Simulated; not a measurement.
Question: K2S (anti-fluorite, Fm-3m) is relaxed with PBE (plane waves, PAW). What lattice parameters of the conventional cell result?

Answer: a = 7.462 Å.

Question: Is it a metal or does it have a gap at this level?

Answer: A gap of 2.32 eV, indirect.

Measured, for comparison: a (Å) 7.391 [temperature not stated; as given in Syrotyuk, Shved, Condensed Matter Physics (2015), arXiv:1510.06546] against 7.462. The calculation is for a static lattice.

Symmetry was held in the PBE relaxation; phonons on a q-mesh show no instability.

Potentials: the later of the program's two PAW sets.
